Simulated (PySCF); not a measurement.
# C₂F₃N: core binding energies at several levels of theory

Aim: compute the core binding energies of C₂F₃N (`[C-]#[N+]C(F)(F)F`) at several levels, and see how far they spread and what each costs.

Programs: PySCF 2.14.0, with density-fitted response routines of our own. Each step states its level of theory. These are calculated values for one molecule in the gas phase, unless marked as measured. Atoms are numbered from 0 throughout.

**What was measured.**

From Beach, A photoelectron spectroscopic study of bonding in inorganic and organometallic compounds, PhD thesis, LBL 1985, for the gas: C1s binding energy of C0 294.28 eV; C1s binding energy of C2 301.35 eV; N1s binding energy of N1 407.97 eV; F1s binding energy of F3 695.53 eV.

The runs below are set against these values where they give the same quantity.

### Step 1. The molecule as given

6 atoms, charge 0, multiplicity 1; geometry from: GFN2-xTB. The atoms were then displaced at random by about 0.01 Å, so the start is not that level's minimum.

Bonds of the start (Å): C0–N1 1.19, N1–C2 1.41, C2–F3 1.31, C2–F4 1.32, C2–F5 1.32.

### Step 2. Geometry optimisation at PBE0-D3(BJ)/def2-SVP

Job settings and geometry (Å):

```
{"job": {"xc": "PBE0", "basis": "def2-SVP", "d3": "d3bj", "grid": 1, "shake": 0.01, "kind": "geom"}, "charge": 0, "multiplicity": 1}
C      2.158830    -0.065750    -0.040130
N      0.969090    -0.022550    -0.024090
C     -0.439980     0.005810    -0.004300
F     -0.854770     1.095430    -0.611810
F     -0.876060     0.011170     1.245280
F     -0.932940    -1.054130    -0.609620
```

The run is started by

```bash
OMP_NUM_THREADS=1 python probes_run.py task.json out
```

The driver reads the jobs from task.json and runs them one after another.

Standard output:

```text
step   0  E = -429.68141411  max force = 0.028268
step   1  E = -429.68022584  max force = 0.019864
step   2  E = -429.68089135  max force = 0.008678
step   3  E = -429.68128257  max force = 0.008400
step   4  E = -429.68184584  max force = 0.006166
step   5  E = -429.68197914  max force = 0.003686
step   6  E = -429.68199598  max force = 0.001471
step   7  E = -429.68199986  max force = 0.000191
optimisation converged
```

Run time: 16 s. Hardware: 1 thread of Intel Xeon Platinum 8488C, shared host; peak memory 0.36 GiB.

The steps of the relaxation: (the energy doesn't fall at every step)

| step | energy from step 0 (eV) | largest force component (eV/Å) |
| --- | --- | --- |
| 0 | 0.0000 | 1.4536 |
| 1 | 0.0323 | 1.0214 |
| 2 | 0.0142 | 0.4462 |
| 3 | 0.0036 | 0.4319 |
| 4 | -0.0117 | 0.3171 |
| 5 | -0.0154 | 0.1895 |
| 6 | -0.0158 | 0.0756 |
| 7 | -0.0159 | 0.0098 |

Close pairs (by a distance rule), those that changed most:

| bond | before (Å) | after (Å) | change (Å) |
| --- | --- | --- | --- |
| C0–N1 | 1.191 | 1.177 | -0.014 |
| N1–C2 | 1.409 | 1.403 | -0.006 |
| C2–F3 | 1.315 | 1.321 | +0.006 |
| C2–F5 | 1.316 | 1.321 | +0.005 |
| C2–F4 | 1.323 | 1.321 | -0.003 |

The next job starts from the end point, and lists it.

| at the end point | value |
| --- | --- |
| point group (found at 0.08 Å tolerance) | C3v |
| rotational constants (GHz, main isotopes) | 5.755, 3.231, 3.229 |
| dipole moment (D) | 1.11 |

### Step 3. X-ray photoelectron lines: SCAN, X2C

Job settings and geometry (Å):

```
{"job": {"kind": "xps"}, "charge": 0, "multiplicity": 1}
C      2.127294     0.277779    -0.011789
N      0.960673     0.122273    -0.010980
C     -0.430512    -0.062701    -0.006401
F     -1.021245     0.943495    -0.624832
F     -0.874499    -0.121745     1.235984
F     -0.737856    -1.187624    -0.626795
```

With the program's defaults for keys left out, this is: delta-SCF UKS SCAN, pcX-2 on the ionised atom, pcseg-1 elsewhere, spin-free X2C.

Standard output:

```text
ground state, core basis on atom 0 (C), 115 functions
  cycle   1  E = -430.43392724  |g| = 8.52e-01
  cycle   2  E = -430.16879765  |g| = 1.53e+00
  cycle   3  E = -430.54898877  |g| = 2.29e-01
  cycle   4  E = -430.55824912  |g| = 9.67e-02
  cycle   5  E = -430.56029666  |g| = 2.05e-02
  cycle   6  E = -430.56038655  |g| = 2.66e-03
  cycle   7  E = -430.56038689  |g| = 5.11e-04
  cycle   8  E = -430.56038678  |g| = 4.10e-04
  E(ground) = -430.55866572 Eh
hole in C 1s of atom 0
  cycle   1  E = -419.21713427  |g| = 1.46e+00
  cycle   2  E = -414.07388390  |g| = 3.09e+00
  cycle   3  E = -419.37180353  |g| = 1.00e+00
  cycle   4  E = -419.47540891  |g| = 7.67e-01
  cycle   5  E = -419.66296656  |g| = 4.54e-01
  cycle   6  E = -419.74082026  |g| = 9.27e-02
  cycle   7  E = -419.74370232  |g| = 5.72e-02
  cycle   8  E = -419.74500615  |g| = 2.40e-02
  cycle   9  E = -419.74539828  |g| = 1.21e-02
  cycle  10  E = -419.74557811  |g| = 6.68e-03
  cycle  11  E = -419.74578042  |g| = 3.11e-03
  cycle  12  E = -419.74582909  |g| = 1.08e-03
  cycle  13  E = -419.74583216  |g| = 3.43e-04
  E(ion) = -419.74390445 Eh   <S^2> = 0.8912   hole on atom = 1.000   binding energy = 294.285 eV
ground state, core basis on atom 1 (N), 115 functions
  cycle   1  E = -430.57369573  |g| = 7.41e-02
  cycle   2  E = -430.57335463  |g| = 4.40e-02
  cycle   3  E = -430.57273478  |g| = 6.89e-02
  cycle   4  E = -430.57379266  |g| = 5.96e-03
  cycle   5  E = -430.57379927  |g| = 1.25e-03
  cycle   6  E = -430.57380119  |g| = 1.31e-04
  E(ground) = -430.57069732 Eh
hole in N 1s of atom 1
  cycle   1  E = -414.90329084  |g| = 1.87e+00
  cycle   2  E = -414.10230377  |g| = 2.19e+00
  cycle   3  E = -415.38174023  |g| = 7.51e-01
  cycle   4  E = -415.55087126  |g| = 2.78e-01
  cycle   5  E = -415.58022030  |g| = 6.67e-02
  cycle   6  E = -415.58149717  |g| = 2.68e-02
  cycle   7  E = -415.58179112  |g| = 9.42e-03
  cycle   8  E = -415.58183132  |g| = 2.06e-03
  cycle   9  E = -415.58183427  |g| = 8.42e-04
  cycle  10  E = -415.58183597  |g| = 8.24e-04
  cycle  11  E = -415.58183570  |g| = 1.96e-04
  E(ion) = -415.57853046 Eh   <S^2> = 0.7732   hole on atom = 1.000   binding energy = 407.958 eV
ground state, core basis on atom 2 (C), 115 functions
  cycle   1  E = -430.57287783  |g| = 6.65e-02
  cycle   2  E = -430.57267436  |g| = 4.98e-02
  cycle   3  E = -430.57294072  |g| = 3.09e-02
  cycle   4  E = -430.57306686  |g| = 1.43e-02
  cycle   5  E = -430.57311013  |g| = 2.44e-03
  cycle   6  E = -430.57311211  |g| = 3.31e-04
  E(ground) = -430.56885004 Eh
hole in C 1s of atom 2
  cycle   1  E = -418.98842620  |g| = 1.50e+00
  cycle   2  E = -415.40864612  |g| = 3.16e+00
  cycle   3  E = -419.04180826  |g| = 9.90e-01
  cycle   4  E = -419.34355669  |g| = 5.98e-01
  cycle   5  E = -419.49108859  |g| = 1.79e-01
  cycle   6  E = -419.50294741  |g| = 5.87e-02
  cycle   7  E = -419.50457164  |g| = 2.18e-02
  cycle   8  E = -419.50472130  |g| = 3.20e-03
  cycle   9  E = -419.50472752  |g| = 1.22e-03
  cycle  10  E = -419.50472994  |g| = 8.22e-04
  cycle  11  E = -419.50473064  |g| = 6.92e-04
  cycle  12  E = -419.50472978  |g| = 1.85e-04
  E(ion) = -419.50358256 Eh   <S^2> = 0.7717   hole on atom = 1.000   binding energy = 301.101 eV
ground state, core basis on atom 3 (F), 115 functions
  cycle   1  E = -430.60318410  |g| = 1.19e-01
  cycle   2  E = -430.60269043  |g| = 7.34e-02
  cycle   3  E = -430.60278621  |g| = 6.78e-02
  cycle   4  E = -430.60341212  |g| = 8.73e-03
  cycle   5  E = -430.60342846  |g| = 1.48e-03
  cycle   6  E = -430.60343024  |g| = 3.47e-04
  E(ground) = -430.60305644 Eh
hole in F 1s of atom 3
  cycle   1  E = -404.16874844  |g| = 2.58e+00
  cycle   2  E = -402.73384072  |g| = 2.65e+00
  cycle   3  E = -403.93489457  |g| = 1.52e+00
  cycle   4  E = -404.85585338  |g| = 6.80e-01
  cycle   5  E = -405.01548345  |g| = 2.60e-01
  cycle   6  E = -405.04313077  |g| = 6.61e-02
  cycle   7  E = -405.04477614  |g| = 1.77e-02
  cycle   8  E = -405.04487181  |g| = 8.52e-03
  cycle   9  E = -405.04489704  |g| = 9.44e-04
  cycle  10  E = -405.04489863  |g| = 4.12e-04
  E(ion) = -405.05190947 Eh   <S^2> = 0.7568   hole on atom = 1.000   binding energy = 695.282 eV
```

Wall time 10 s (1 thread of Intel Xeon Platinum 8488C, shared host); peak memory 0.37 GiB.

Binding energies by hole, beside the orbital energy of the ground state; the difference holds orbital relaxation and, for a density functional, its self-interaction error:

| hole | stands for | environment | ΔSCF (eV) | −ε (eV) | ⟨S²⟩ | measured (eV) |
| --- | --- | --- | --- | --- | --- | --- |
| C1s on C0 | C0 | isocyanide carbon | 294.28 (doubtful) | 276.3 | 0.891 | 294.28 |
| N1s on N1 | N1 | isocyanide nitrogen | 407.96 | 388.2 | 0.773 | 407.97 |
| C1s on C2 | C2 | CF3 carbon | 301.10 | 282.9 | 0.772 | 301.35 |
| F1s on F3 | F3, F4, F5 | fluorine of a CF3 group | 695.28 | 668.9 | 0.757 | 695.53 |

Measured: gas; Beach, A photoelectron spectroscopic study of bonding in inorganic and organometallic compounds, PhD thesis, LBL 1985.

Each hole run stands for the others of its class of like atoms.

Doubtful: the ion did not converge, its hole moved, or its ⟨S²⟩ is well above 0.75.

### Step 4. Core-electron binding energies: r2SCAN, X2C

Same as in step 3 but for these lines:

```diff
@@ -1,2 +1,2 @@
-{"job": {"kind": "xps"}, "charge": 0, "multiplicity": 1}
+{"job": {"kind": "xps", "xc": "r2SCAN"}, "charge": 0, "multiplicity": 1}
 C      2.127294     0.277779    -0.011789
```

With the program's defaults for keys left out, this is: delta-SCF UKS r2SCAN, pcX-2 on the ionised atom, pcseg-1 elsewhere, spin-free X2C.

Standard output:

```text
ground state, core basis on atom 0 (C), 115 functions
  cycle   1  E = -430.35245415  |g| = 8.48e-01
  cycle   2  E = -430.07068939  |g| = 1.55e+00
  cycle   3  E = -430.46653471  |g| = 2.51e-01
  cycle   4  E = -430.47832333  |g| = 8.35e-02
  cycle   5  E = -430.47983212  |g| = 2.11e-02
  cycle   6  E = -430.47993204  |g| = 1.66e-03
  cycle   7  E = -430.47993250  |g| = 1.83e-04
  E(ground) = -430.48093185 Eh
hole in C 1s of atom 0
  cycle   1  E = -419.14806173  |g| = 1.46e+00
  cycle   2  E = -414.11736265  |g| = 3.06e+00
  cycle   3  E = -419.31014231  |g| = 9.74e-01
  cycle   4  E = -419.40881796  |g| = 7.56e-01
  cycle   5  E = -419.58200452  |g| = 4.58e-01
  cycle   6  E = -419.66240671  |g| = 8.63e-02
  cycle   7  E = -419.66512426  |g| = 4.76e-02
  cycle   8  E = -419.66606973  |g| = 1.85e-02
  cycle   9  E = -419.66629156  |g| = 9.47e-03
  cycle  10  E = -419.66639416  |g| = 4.63e-03
  cycle  11  E = -419.66648783  |g| = 1.09e-03
  cycle  12  E = -419.66648891  |g| = 1.26e-04
  E(ion) = -419.66756656 Eh   <S^2> = 0.8443   hole on atom = 1.000   binding energy = 294.247 eV
ground state, core basis on atom 1 (N), 115 functions
  cycle   1  E = -430.49160817  |g| = 8.68e-02
  cycle   2  E = -430.48931148  |g| = 1.11e-01
  cycle   3  E = -430.49108215  |g| = 6.33e-02
  cycle   4  E = -430.49196406  |g| = 1.59e-03
  cycle   5  E = -430.49196275  |g| = 3.12e-04
  E(ground) = -430.49299303 Eh
hole in N 1s of atom 1
  cycle   1  E = -414.82989857  |g| = 1.87e+00
  cycle   2  E = -413.99363642  |g| = 2.21e+00
  cycle   3  E = -415.30629915  |g| = 7.35e-01
  cycle   4  E = -415.46737831  |g| = 2.85e-01
  cycle   5  E = -415.49918621  |g| = 6.33e-02
  cycle   6  E = -415.50040973  |g| = 2.21e-02
  cycle   7  E = -415.50062004  |g| = 7.01e-03
  cycle   8  E = -415.50064147  |g| = 1.47e-03
  cycle   9  E = -415.50064450  |g| = 5.53e-04
  cycle  10  E = -415.50064418  |g| = 2.13e-04
  E(ion) = -415.50146555 Eh   <S^2> = 0.7696   hole on atom = 1.000   binding energy = 407.940 eV
ground state, core basis on atom 2 (C), 115 functions
  cycle   1  E = -430.49041072  |g| = 8.48e-02
  cycle   2  E = -430.48931590  |g| = 9.59e-02
  cycle   3  E = -430.49067219  |g| = 4.24e-02
  cycle   4  E = -430.49092257  |g| = 2.68e-02
  cycle   5  E = -430.49107394  |g| = 3.18e-03
  cycle   6  E = -430.49107689  |g| = 2.60e-04
  E(ground) = -430.49210177 Eh
hole in C 1s of atom 2
  cycle   1  E = -418.91662252  |g| = 1.50e+00
  cycle   2  E = -415.41653528  |g| = 3.13e+00
  cycle   3  E = -418.94353921  |g| = 1.02e+00
  cycle   4  E = -419.27592763  |g| = 5.95e-01
  cycle   5  E = -419.41914963  |g| = 1.73e-01
  cycle   6  E = -419.43063754  |g| = 4.96e-02
  cycle   7  E = -419.43179989  |g| = 1.73e-02
  cycle   8  E = -419.43189842  |g| = 2.38e-03
  cycle   9  E = -419.43190234  |g| = 7.36e-04
  cycle  10  E = -419.43190277  |g| = 3.90e-04
  E(ion) = -419.43292969 Eh   <S^2> = 0.7673   hole on atom = 1.000   binding energy = 300.935 eV
ground state, core basis on atom 3 (F), 115 functions
  cycle   1  E = -430.52875881  |g| = 1.29e-01
  cycle   2  E = -430.52814498  |g| = 8.01e-02
  cycle   3  E = -430.52827660  |g| = 7.28e-02
  cycle   4  E = -430.52901630  |g| = 1.72e-02
  cycle   5  E = -430.52908085  |g| = 1.69e-03
  cycle   6  E = -430.52908109  |g| = 5.95e-04
  cycle   7  E = -430.52908149  |g| = 8.03e-05
  E(ground) = -430.52967028 Eh
hole in F 1s of atom 3
  cycle   1  E = -404.09913439  |g| = 2.58e+00
  cycle   2  E = -402.45979164  |g| = 2.70e+00
  cycle   3  E = -403.73889236  |g| = 1.60e+00
  cycle   4  E = -404.78794898  |g| = 6.99e-01
  cycle   5  E = -404.94805915  |g| = 2.82e-01
  cycle   6  E = -404.97989241  |g| = 6.68e-02
  cycle   7  E = -404.98143745  |g| = 1.82e-02
  cycle   8  E = -404.98154456  |g| = 6.72e-03
  cycle   9  E = -404.98156160  |g| = 6.47e-04
  cycle  10  E = -404.98156206  |g| = 2.56e-04
  E(ion) = -404.98201387 Eh   <S^2> = 0.7564   hole on atom = 1.000   binding energy = 695.187 eV
```

Run time: 9.3 s. Hardware: 1 thread of Intel Xeon Platinum 8488C, shared host; peak memory 0.37 GiB.

Binding energies by hole, beside the orbital energy of the ground state; the difference holds orbital relaxation and, for a density functional, its self-interaction error:

| hole | stands for | environment | ΔSCF (eV) | −ε (eV) | ⟨S²⟩ | measured (eV) |
| --- | --- | --- | --- | --- | --- | --- |
| C1s on C0 | C0 | isocyanide carbon | 294.25 | 275.8 | 0.844 | 294.28 |
| N1s on N1 | N1 | isocyanide nitrogen | 407.94 | 387.8 | 0.770 | 407.97 |
| C1s on C2 | C2 | CF3 carbon | 300.94 | 282.4 | 0.767 | 301.35 |
| F1s on F3 | F3, F4, F5 | fluorine of a CF3 group | 695.19 | 669.0 | 0.756 | 695.53 |

Measured: gas; Beach, A photoelectron spectroscopic study of bonding in inorganic and organometallic compounds, PhD thesis, LBL 1985.

Each hole run stands for the others of its class of like atoms.

### Step 5. X-ray photoelectron lines: B3LYP, X2C

Same as in step 4 but for these lines:

```diff
@@ -1,2 +1,2 @@
-{"job": {"kind": "xps", "xc": "r2SCAN"}, "charge": 0, "multiplicity": 1}
+{"job": {"kind": "xps", "xc": "B3LYP"}, "charge": 0, "multiplicity": 1}
 C      2.127294     0.277779    -0.011789
```

With the program's defaults for keys left out, this is: delta-SCF UKS B3LYP, pcX-2 on the ionised atom, pcseg-1 elsewhere, spin-free X2C.

Standard output:

```text
ground state, core basis on atom 0 (C), 115 functions
  cycle   1  E = -430.53795970  |g| = 9.01e-01
  cycle   2  E = -430.32418552  |g| = 1.48e+00
  cycle   3  E = -430.67697113  |g| = 1.86e-01
  cycle   4  E = -430.68260981  |g| = 8.03e-02
  cycle   5  E = -430.68393298  |g| = 1.71e-02
  cycle   6  E = -430.68398801  |g| = 1.65e-03
  cycle   7  E = -430.68398905  |g| = 4.02e-04
  E(ground) = -430.68370862 Eh
hole in C 1s of atom 0
  cycle   1  E = -419.34518083  |g| = 1.46e+00
  cycle   2  E = -417.23740250  |g| = 2.44e+00
  cycle   3  E = -419.64178935  |g| = 7.08e-01
  cycle   4  E = -419.81353902  |g| = 3.45e-01
  cycle   5  E = -419.84798219  |g| = 1.68e-01
  cycle   6  E = -419.85710561  |g| = 6.55e-02
  cycle   7  E = -419.85874173  |g| = 1.62e-02
  cycle   8  E = -419.85894757  |g| = 6.92e-03
  cycle   9  E = -419.85908305  |g| = 3.33e-03
  cycle  10  E = -419.85914118  |g| = 7.27e-04
  cycle  11  E = -419.85914206  |g| = 1.65e-04
  E(ion) = -419.85887787 Eh   <S^2> = 0.8016   hole on atom = 1.000   binding energy = 294.559 eV
ground state, core basis on atom 1 (N), 115 functions
  cycle   1  E = -430.69485128  |g| = 5.70e-02
  cycle   2  E = -430.69434229  |g| = 5.69e-02
  cycle   3  E = -430.69470797  |g| = 3.70e-02
  cycle   4  E = -430.69499141  |g| = 2.15e-03
  cycle   5  E = -430.69499192  |g| = 3.76e-04
  E(ground) = -430.69471285 Eh
hole in N 1s of atom 1
  cycle   1  E = -415.03389898  |g| = 1.88e+00
  cycle   2  E = -414.38511126  |g| = 2.12e+00
  cycle   3  E = -415.58910388  |g| = 5.75e-01
  cycle   4  E = -415.68281079  |g| = 2.37e-01
  cycle   5  E = -415.70314970  |g| = 5.44e-02
  cycle   6  E = -415.70407332  |g| = 1.47e-02
  cycle   7  E = -415.70416824  |g| = 3.56e-03
  cycle   8  E = -415.70417541  |g| = 9.96e-04
  cycle   9  E = -415.70417739  |g| = 2.90e-04
  E(ion) = -415.70392376 Eh   <S^2> = 0.7626   hole on atom = 1.000   binding energy = 407.920 eV
ground state, core basis on atom 2 (C), 115 functions
  cycle   1  E = -430.69354658  |g| = 6.30e-02
  cycle   2  E = -430.69314013  |g| = 6.82e-02
  cycle   3  E = -430.69389069  |g| = 2.05e-02
  cycle   4  E = -430.69393560  |g| = 1.43e-02
  cycle   5  E = -430.69397929  |g| = 1.98e-03
  cycle   6  E = -430.69398003  |g| = 1.59e-04
  E(ground) = -430.69366433 Eh
hole in C 1s of atom 2
  cycle   1  E = -419.11101609  |g| = 1.51e+00
  cycle   2  E = -416.40884235  |g| = 2.96e+00
  cycle   3  E = -419.31753200  |g| = 8.24e-01
  cycle   4  E = -419.51068300  |g| = 5.19e-01
  cycle   5  E = -419.61923773  |g| = 1.18e-01
  cycle   6  E = -419.62475016  |g| = 2.40e-02
  cycle   7  E = -419.62499555  |g| = 1.16e-02
  cycle   8  E = -419.62504512  |g| = 2.06e-03
  cycle   9  E = -419.62504760  |g| = 5.53e-04
  cycle  10  E = -419.62504856  |g| = 1.92e-04
  E(ion) = -419.62477223 Eh   <S^2> = 0.7613   hole on atom = 1.000   binding energy = 301.200 eV
ground state, core basis on atom 3 (F), 115 functions
  cycle   1  E = -430.73159468  |g| = 8.54e-02
  cycle   2  E = -430.73133890  |g| = 5.77e-02
  cycle   3  E = -430.73158392  |g| = 3.86e-02
  cycle   4  E = -430.73178498  |g| = 6.83e-03
  cycle   5  E = -430.73179487  |g| = 1.08e-03
  cycle   6  E = -430.73179523  |g| = 2.48e-04
  E(ground) = -430.73140982 Eh
hole in F 1s of atom 3
  cycle   1  E = -404.30903252  |g| = 2.59e+00
  cycle   2  E = -404.10217040  |g| = 2.23e+00
  cycle   3  E = -405.06985141  |g| = 5.66e-01
  cycle   4  E = -405.11086274  |g| = 4.52e-01
  cycle   5  E = -405.18914690  |g| = 7.99e-02
  cycle   6  E = -405.19140709  |g| = 3.10e-02
  cycle   7  E = -405.19173657  |g| = 8.05e-03
  cycle   8  E = -405.19176710  |g| = 1.68e-03
  cycle   9  E = -405.19176849  |g| = 3.71e-04
  E(ion) = -405.19136204 Eh   <S^2> = 0.7548   hole on atom = 1.000   binding energy = 694.980 eV
```

Run time: 12 s. Hardware: 1 thread of Intel Xeon Platinum 8488C, shared host; peak memory 0.43 GiB.

The holes in one table. −ε is the ground-state orbital energy:

| hole | stands for | environment | ΔSCF (eV) | −ε (eV) | ⟨S²⟩ | measured (eV) |
| --- | --- | --- | --- | --- | --- | --- |
| C1s on C0 | C0 | isocyanide carbon | 294.56 | 279.7 | 0.802 | 294.28 |
| N1s on N1 | N1 | isocyanide nitrogen | 407.92 | 392.0 | 0.763 | 407.97 |
| C1s on C2 | C2 | CF3 carbon | 301.20 | 286.3 | 0.761 | 301.35 |
| F1s on F3 | F3, F4, F5 | fluorine of a CF3 group | 694.98 | 674.3 | 0.755 | 695.53 |

Measured: gas; Beach, A photoelectron spectroscopic study of bonding in inorganic and organometallic compounds, PhD thesis, LBL 1985.

Each hole run stands for the others of its class of like atoms.

(Continued in part 2 of 4.)
